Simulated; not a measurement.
# C3H5ClF2: inputs that go wrong

3 inputs were typed for C3H5ClF2. Each is run as it stands; the log then has to tell whether the result can be used.

Computed with an electronic-structure code, Gaussian basis. Level: the settings change from run to run.

### Step 1. The relaxed structure

An earlier PBE0-D4 in a triple-zeta def2 set relaxation fixed the geometry.

SMILES `C[C@@H](F)[C@H](F)Cl`, 11 atoms, charge 0, spin multiplicity 1.

Atoms are counted from 1 here; the program's logs count them from 0.

Bond lengths: C1–C2 1.505 Å, C1–H7 1.090 Å, C1–H8 1.092 Å, C1–H9 1.089 Å, C2–F3 1.386 Å, C2–C4 1.517 Å, C2–H10 1.095 Å, C4–F5 1.355 Å, C4–Cl6 1.774 Å, C4–H11 1.092 Å. Angles: C2–C1–H7 109.0°, C2–C1–H8 110.7°, C2–C1–H9 110.9°, H7–C1–H8 108.5°, H7–C1–H9 108.7°, H8–C1–H9 108.9°, C1–C2–F3 108.9°, C1–C2–C4 114.2°, C1–C2–H10 111.9°, F3–C2–C4 105.8°, F3–C2–H10 107.4°, C4–C2–H10 108.2°, C2–C4–F5 109.7°, C2–C4–Cl6 110.5°, C2–C4–H11 111.8°, F5–C4–Cl6 108.8°, F5–C4–H11 108.6°, Cl6–C4–H11 107.5°.

### Step 2. Try 1

in.yaml

```yaml
crystal:
  periodic: [false, false, false]
  atoms:
    - {symbol: C, position_ang: [0.183519, -1.186579, 2.645418]}
    - {symbol: C, position_ang: [1.307887, 0.024819, -0.224186]}
    - {symbol: F, position_ang: [2.901941, -2.144317, -1.655267]}
    - {symbol: C, position_ang: [-1.092289, 0.941389, -2.353777]}
    - {symbol: F, position_ang: [0.133581, 1.930973, -4.883326]}
    - {symbol: Cl, position_ang: [-3.269026, 3.791078, -0.812157]}
    - {symbol: H, position_ang: [2.035425, -2.022431, 3.920900]}
    - {symbol: H, position_ang: [-1.352552, -2.993931, 2.259883]}
    - {symbol: H, position_ang: [-0.922606, 0.515530, 3.919269]}
    - {symbol: H, position_ang: [2.779661, 1.903010, 0.106990]}
    - {symbol: H, position_ang: [-2.561878, -0.884941, -2.878425]}
basis:
  gaussian: {orbitals: def2-SVP}
total_charge: -1
magnetization: {spin_polarized: true, initial_magnetization: 1}
hamiltonian: {xc: {name: BLYP}, dispersion: d3bj}
scf: {lower_state_search: light}
```

On the command line:

```
dft run in.yaml --threads 4 --pin off --events-out ev --progress --plain --max-ram 10444MiB
```

The log of the run:

```text
Functional definition: BLYP
  name "BLYP"
  cite "Becke, Phys. Rev. A 38, 3098 (1988) doi:10.1103/PhysRevA.38.3098"
  cite "Lee, Yang & Parr, Phys. Rev. B 37, 785 (1988) doi:10.1103/PhysRevB.37.785"
  parameter beta = 0.0042
  parameter a = 0.04918
  parameter b = 0.132
  parameter c = 0.2533
  parameter d = 0.349
  exchange = b88_x(beta = beta)
  correlation = lyp_c(a = a, b = b, c = c, d = d)
1255 factors; their error is unknown
mean field evaluation 1: about -21054.7841 eV, gradient 5.7e1 eV
mean field evaluation 2: about -19695.3271 eV, gradient 2.5e2 eV
mean field evaluation 4: about -20234.7737 eV, gradient 2.1e2 eV
mean field evaluation 8: about -21095.5844 eV, gradient 2.8e1 eV
mean field evaluation 16: about -21101.1742 eV, gradient 2.0e-1 eV
mean field evaluation 32: about -21101.1771 eV, gradient 2.4e-6 eV
mean field evaluation 64: about -21100.4822 eV, gradient 4.9e-1 eV
mean field evaluation 96: about -21097.5344 eV, gradient 1.7e1 eV
mean field evaluation 128: about -21093.6905 eV, gradient 1.6e1 eV
mean field evaluation 160: about -21094.5346 eV, gradient 2.2e1 eV
mean field evaluation 192: about -21101.1573 eV, gradient 3.1e-1 eV
mean field evaluation 224: about -21097.3374 eV, gradient 6.2e0 eV
mean field evaluation 256: about -21100.8994 eV, gradient 4.5e0 eV
mean field evaluation 288: about -21100.9858 eV, gradient 4.7e0 eV
mean field -21101.17708789 eV, -775.4539550883 hartree, gradient 2.4e-6 eV, S^2 4.669231; 12 other end points of the search recorded, 0 dependent functions left out
reference -21101.17776356 eV, -775.4539799188 hartree; 30, 29 occupied and 83, 84 virtual orbitals, 1255 factors
Total energy: -21101.41723925 eV, -775.4627804883 hartree
```

It took 16 s on 4 threads of Intel Xeon Platinum 8488C, shared host.

Diagnosis: The run converged, but a converged run isn't a right one. The geometry is stretched to more than twice its size. The shortest distance is 2.40 Å (C1–H9), against 1.09 Å in the relaxed molecule. It also asks for charge -1 and multiplicity 2, another species or state than the molecule above. Its energy is no property of the relaxed molecule. To mend it, use the relaxed coordinates, and set charge and spin to those of the species named.

### Step 3. Try 2

in.yaml

```yaml
crystal:
  periodic: [false, false, false]
  atoms:
    - {symbol: C, position_ang: [0.083418, -0.539354, 1.202463]}
    - {symbol: C, position_ang: [0.594494, 0.011281, -0.101903]}
    - {symbol: F, position_ang: [1.319064, -0.974689, -0.752394]}
    - {symbol: C, position_ang: [-0.496495, 0.427904, -1.069899]}
    - {symbol: F, position_ang: [0.060719, 0.877715, -2.219694]}
    - {symbol: Cl, position_ang: [-1.485921, 1.723217, -0.369162]}
    - {symbol: H, position_ang: [0.925193, -0.919287, 1.782227]}
    - {symbol: H, position_ang: [-0.614796, -1.360878, 1.027220]}
    - {symbol: H, position_ang: [-0.419366, 0.234332, 1.781486]}
    - {symbol: H, position_ang: [1.263482, 0.865005, 0.048632]}
    - {symbol: H, position_ang: [-1.164490, -0.402246, -1.308375]}
basis:
  gaussian: {orbitals: def2-SVPD}
hamiltonian: {xc: {name: B2PLYP}, dispersion: d2}
```

Same command.

The log of the run:

```text
Error: YAML parse error: error: line 17 column 47: hamiltonian.dispersion: `d2` is not `none`, `rvv10`, `d3bj`, `d3bjatm`, `d4` or a map `{method: …, s8: …, a1: …, a2_bohr: …}` (numbers without units, a2 in bohr) or `{method: …, functional: …}`
  --> <input>:17:47
   |
15 | basis:
16 |   gaussian: {orbitals: def2-SVPD}
17 | hamiltonian: {xc: {name: B2PLYP}, dispersion: d2}
   |                                               ^ hamiltonian.dispersion: `d2` is not `none`, `rvv10`, `d3bj`, `d3bjatm`, `d4` or a map `{method: …, s8: …, a1: …, a2_bohr: …}` (numbers without units, a2 in bohr) or `{method: …, functional: …}`
```

Run time: 0.05 s. Hardware: 4 threads of Intel Xeon Platinum 8488C, shared host.

Diagnosis: The program refused the input. d2 isn't among the dispersion terms that the program offers. Cure: name d3bj, d3bjatm, d4 or rvv10, or leave the key out.

### Step 4. Try 3

in.yaml

```yaml
crystal:
  periodic: [false, false, false]
  atoms:
    - {symbol: C, position_ang: [0.083418, -0.539354, 1.202463]}
    - {symbol: C, position_ang: [0.594494, 0.011281, -0.101903]}
    - {symbol: F, position_ang: [1.319064, -0.974689, -0.752394]}
    - {symbol: C, position_ang: [-0.496495, 0.427904, -1.069899]}
    - {symbol: F, position_ang: [0.060719, 0.877715, -2.219694]}
    - {symbol: Cl, position_ang: [-1.485921, 1.723217, -0.369162]}
    - {symbol: H, position_ang: [0.925193, -0.919287, 1.782227]}
    - {symbol: H, position_ang: [-0.614796, -1.360878, 1.027220]}
    - {symbol: H, position_ang: [-0.419366, 0.234332, 1.781486]}
    - {symbol: H, position_ang: [1.263482, 0.865005, 0.048632]}
    - {symbol: H, position_ang: [-1.164490, -0.402246, -1.308375]}
basis:
  gaussian: {orbitals: cc-pVTZ-PP}
hamiltonian: {xc: {name: rPW86-PBE}}
output: {forces: true}
```

Same command.

The log of the run:

```text
Functional definition: rPW86-PBE
  name "rPW86-PBE"
  cite "Murray, Lee & Langreth, J. Chem. Theory Comput. 5, 2754 (2009) doi:10.1021/ct900365q"
  cite "Perdew, Burke & Ernzerhof, Phys. Rev. Lett. 77, 3865 (1996) doi:10.1103/PhysRevLett.77.3865"
  parent pbe
  exchange = rpw86_x
  correlation = pbe_c
Error: <dir> the basis set cc-pVTZ-PP has no functions for C
```

It took 0.05 s on 4 threads of Intel Xeon Platinum 8488C, shared host.

What is wrong: Refused before any calculation. The basis set is misnamed or doesn't suit the job. Cure: name an orbital basis set that the library holds for every element here.

### Step 5. How the tries ended

```
try                 level      ended                                                        cause    time
  1         BLYP/def2-SVP  converged        the geometry is stretched to more than twice its size    16 s
  2      B2PLYP/def2-SVPD    refused  d2 isn't among the dispersion terms that the program offers  0.05 s
  3  rPW86-PBE/cc-pVTZ-PP    refused            the basis set is misnamed or doesn't suit the job  0.05 s
```

**Reading.** 1 converged, 2 refused. A refusal costs next to no computing time. The dangerous case is the input that converges on a wrong geometry, charge, spin, basis or grid: often only a look at the input shows it.
